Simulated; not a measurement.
### Question
Se (trigonal Se type, space group No. 152) is relaxed with HSE06 (plane waves, PAW). What lattice parameters of the conventional cell result?

### Answer
a = 4.862 Å, c = 4.884 Å.

### Question
Give the free coordinates with the occupied sites.

### Answer
In one choice of origin and axes:

```tsv
atom	site	symmetry	x	y	z
Se	3a	.2.	0.7996	0.7996	0.0000
```

### Question
Is it a metal or does it have a gap at this level?

### Answer
A gap of 2.43 eV, indirect.

Measured, for comparison: gap (eV) 1.95 [optical gap; temperature not stated; as given in Hadeel Moustafa, Jiban Kangsabanik, Fabian Bertoldo et al., Physical Review Materials (2024), arXiv:2306.05092] against 2.43 (no spin–orbit coupling). The calculation is for a static lattice.

Space group P3_121 (trigonal Se type). Its axis ratio c/a = 1.00 departs by over 6 % from that of the usual cell of this phase: another minimum, or an error of the functional. The cell was relaxed with HSE06 under the symmetry of its start; its stability against distortions is not shown here. The volume lies over 15 % above that of the usual cell of this phase: another minimum, or an error of the functional. The hybrid was solved on a coarse mesh, the path and, where they were found, the r²SCAN edge points; its band edges are the extreme levels among these. Scalar-relativistic: spin–orbit coupling is off unless named, which matters more the heavier the elements.

Potentials: the later of the program's two PAW sets.
